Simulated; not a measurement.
# AlBH2 (singlet): from Hartree-Fock to the top rungs at scale of all distances = 1.503, cc-pVDZ, part 2 of 2

Gaussian basis; cc-pVDZ, core rule «outside noble gas», up to 6 orbitals frozen. The steps go on from the part before.

**12. CASSCF and MRCISD+Q(relaxed), 8 electrons in 10 orbitals**

in.yaml

```yaml
crystal:
  periodic: [false, false, false]
  atoms:
    - {symbol: B, position_ang: [0.000000, 0.000000, 2.231632]}
    - {symbol: Al, position_ang: [0.000000, 0.000000, -1.135765]}
    - {symbol: H, position_ang: [0.000000, 1.510485, 3.233586]}
    - {symbol: H, position_ang: [0.000000, -1.510485, 3.233586]}
basis:
  gaussian: {orbitals: cc-pVDZ}
correlation: {method: fic_mrcisd_q_relaxed, electrons: outside_noble_gas, active_space: {window: {electrons: 8, orbitals: 10}, shells: [{species: Al, l: s, shell: 3}, {species: Al, l: p, shell: 3}, {species: B, l: s, shell: 2}, {species: B, l: p, shell: 2}, {species: H, l: s, shell: 1}]}}
```

Launch:

```
> dft run in.yaml --threads 1 --pin off --events-out ev --progress --plain --max-ram 2393MiB
```

Output, cut to the lines that bear on the results:

```text
Functional definition: HF
  name "HF"
  cite "Fock, Z. Phys. 61, 126 (1930) doi:10.1007/BF01340294"
  parent pbe
[...]
774 factors; integrals over basis functions are off by at most 1.5e-7 eV
[...]
mean field -7278.66416221 eV, -267.4859743055 hartree, gradient 2.4e-6 eV, S^2 0.000000; 0 other end points of the search recorded, 0 dependent functions left out; unrestricted orbitals would lower it
reference -7278.66416221 eV, -267.4859743055 hartree; 10, 10 occupied and 32, 32 virtual orbitals, 774 factors
state -7282.06110698 eV, -267.6108097232 hartree
contracted CI cycle   1: correlation 0.00000000 eV, 0.0000000000 hartree, residual 8.68e0 eV
contracted CI cycle   2: correlation -1.63882467 eV, -0.0602256959 hartree, residual 2.22e0 eV
contracted CI cycle   3: correlation -1.75608542 eV, -0.0645349489 hartree, residual 8.10e-1 eV
[...]
contracted CI cycle   6: correlation -1.77868372 eV, -0.0653654212 hartree, residual 1.35e-1 eV
contracted CI cycle   7: correlation -1.77915138 eV, -0.0653826074 hartree, residual 6.76e-2 eV
contracted CI cycle   8: correlation -1.77927057 eV, -0.0653869873 hartree, residual 3.56e-2 eV
contracted CI cycle   9: correlation -1.77930349 eV, -0.0653881971 hartree, residual 2.04e-2 eV
contracted CI cycle  10: correlation -1.77931323 eV, -0.0653885552 hartree, residual 1.25e-2 eV
contracted CI cycle  11: correlation -1.77931695 eV, -0.0653886917 hartree, residual 6.66e-3 eV
contracted CI cycle  12: correlation -1.77931808 eV, -0.0653887333 hartree, residual 3.42e-3 eV
contracted CI cycle  13: correlation -1.77931835 eV, -0.0653887434 hartree, residual 1.66e-3 eV
contracted CI cycle  14: correlation -1.77931842 eV, -0.0653887457 hartree, residual 8.18e-4 eV
state -7282.06110698 eV, -267.6108097232 hartree; corrected -7283.93655906 eV, -267.6797313159 hartree
Total energy: -7283.93655906 eV, -267.6797313159 hartree
Checks for a lower state left out: starts, orbital_swaps
```

It took 10 s on 1 thread of Arm Neoverse V2, shared host; peak memory 0.54 GiB.

From the report: 11,148 determinants; active occupations 1.93, 1.91, 1.90, 1.84, 0.13, 0.08, 0.07, 0.05, 0.05, 0.03.

**13. CASSCF and NEVPT2, 8 electrons in 10 orbitals**

in.yaml

```yaml
crystal:
  periodic: [false, false, false]
  atoms:
    - {symbol: B, position_ang: [0.000000, 0.000000, 2.231632]}
    - {symbol: Al, position_ang: [0.000000, 0.000000, -1.135765]}
    - {symbol: H, position_ang: [0.000000, 1.510485, 3.233586]}
    - {symbol: H, position_ang: [0.000000, -1.510485, 3.233586]}
basis:
  gaussian: {orbitals: cc-pVDZ}
correlation: {method: sc_nevpt2, electrons: outside_noble_gas, active_space: {window: {electrons: 8, orbitals: 10}, shells: [{species: Al, l: s, shell: 3}, {species: Al, l: p, shell: 3}, {species: B, l: s, shell: 2}, {species: B, l: p, shell: 2}, {species: H, l: s, shell: 1}]}}
```

Same command.

Output:

```text
Functional definition: HF
  name "HF"
  cite "Fock, Z. Phys. 61, 126 (1930) doi:10.1007/BF01340294"
  parent pbe
  exchange = exact_x
  correlation = 0
774 factors; integrals over basis functions are off by at most 1.5e-7 eV
mean field evaluation 1: about -7276.9417 eV, gradient 1.1e1 eV
mean field evaluation 2: about -7276.9420 eV, gradient 1.1e1 eV
mean field evaluation 4: about -7278.6032 eV, gradient 1.9e0 eV
mean field evaluation 8: about -7278.6642 eV, gradient 6.5e-5 eV
mean field -7278.66416221 eV, -267.4859743055 hartree, gradient 2.4e-6 eV, S^2 0.000000; 0 other end points of the search recorded, 0 dependent functions left out; unrestricted orbitals would lower it
reference -7278.66416221 eV, -267.4859743055 hartree; 10, 10 occupied and 32, 32 virtual orbitals, 774 factors
state -7282.06110698 eV, -267.6108097232 hartree
state -7282.06110698 eV, -267.6108097232 hartree; corrected -7283.35598407 eV, -267.6583955785 hartree
Total energy: -7283.35598407 eV, -267.6583955785 hartree
Checks for a lower state left out: starts, orbital_swaps
```

It took 5.5 s on 1 thread of Arm Neoverse V2, shared host.

From the report: 11,148 determinants; active occupations 1.93, 1.91, 1.90, 1.84, 0.13, 0.08, 0.07, 0.05, 0.05, 0.03.

**14. How many determinants matter**

Natural occupations of the CASSCF valence state about the gap (report; correlated orbitals 1 to 10): 1.931, 1.909, 1.904, 1.845, 0.134, 0.076, 0.069, 0.052, 0.052, 0.029. The count of effectively unpaired electrons, Σ n²(2 − n)², is 0.29; a single determinant of this spin has 0.

**15. All levels against the top one**

The yardstick is RCCSDT(Q), where the cluster series has nearly closed. Rows without a time come out of other runs: HF, MP2 and CCSD of CCSD(T), CCSDT of CCSDT(Q), CASSCF and MRCISD of the multireference runs.

```csv
method,energy from the lowest RHF (kJ/mol),from RCCSDT(Q) (kJ/mol),time
RHF,0.0,+506.8,
UHF,-22.0,+484.8,
RMP2,-355.4,+151.4,
UMP2,-316.3,+190.5,
CISD,-428.9,+77.9,0.75 s
RCCSD,-478.5,+28.3,
UCCSD,-473.4,+33.4,
RCCSD(T),-499.4,+7.4,0.45 s
UCCSD(T),-493.6,+13.2,6.5 s
BCCD(T),-499.2,+7.6,0.54 s
RCCSDT,-505.1,+1.7,
UCCSDT,-504.2,+2.6,
RCCSDT(Q),-506.8,0,2.6 s
UCCSDT(Q),-506.3,+0.5,18 s
CASSCF pair,-60.4,+446.4,
NEVPT2 pair,-366.9,+139.9,0.63 s
MRCISD pair,-449.6,+57.2,
MRCISD+Q pair,-507.5,-0.7,0.99 s
CASSCF valence,-327.8,+179.0,
NEVPT2 valence,-452.7,+54.1,5.5 s
MRCISD valence,-494.8,+12.0,
MRCISD+Q valence,-503.2,+3.6,8 s
MRCISD+Q(relaxed) valence,-508.7,-1.9,10 s
```

Among the levels timed on like hardware and quicker than the yardstick, those that no quicker one beats, quickest first: RCCSD(T) (0.45 s, +7.4 kJ/mol); MRCISD+Q pair (0.99 s, -0.7 kJ/mol).

**16. What came out**

What follows sums up all 2 parts.

| quantity | value |
| --- | --- |
| RCCSDT(Q) below the RHF energy | -5.2526 eV |
| RMP2 from RCCSDT(Q) | +151.4 kJ/mol |
| UMP2 from RCCSDT(Q) | +190.5 kJ/mol |
| RCCSD from RCCSDT(Q) | +28.3 kJ/mol |
| RCCSD(T) from RCCSDT(Q) | +7.4 kJ/mol |
| UCCSD(T) from RCCSDT(Q) | +13.2 kJ/mol |
| UCCSDT(Q) from RCCSDT(Q) | +0.5 kJ/mol |
| NEVPT2 pair from RCCSDT(Q) | +139.9 kJ/mol |
| MRCISD+Q pair from RCCSDT(Q) | -0.7 kJ/mol |
| NEVPT2 valence from RCCSDT(Q) | +54.1 kJ/mol |
| levels within 1 kcal/mol (43 meV) | RCCSDT, UCCSDT, UCCSDT(Q), MRCISD+Q pair, MRCISD+Q valence, MRCISD+Q(relaxed) valence |
| T1 diagnostic | 0.032 |
| effectively unpaired electrons | 0.29 |

What this shows: RCCSD(T) misses by +7.4 kJ/mol, 1.5 % of the correlation energy. CCSD(T) misses by +7.4 kJ/mol on the restricted determinant and by +13.2 kJ/mol on the unrestricted one; the two need not hold the same state or core. The occupations show some static correlation. Of the multireference levels listed MRCISD+Q pair comes nearest in total energy (-0.7 kJ/mol), which doesn't show that its space is the better one. These misses are within one basis, not against nature.

MRCISD+Q pair reaches 0.7 kJ/mol from the reference in 0.99 s, where RCCSDT(Q) took 2.6 s; the quickest level in the cost chart, RCCSD(T), takes 0.45 s and misses by 7.4 kJ/mol.
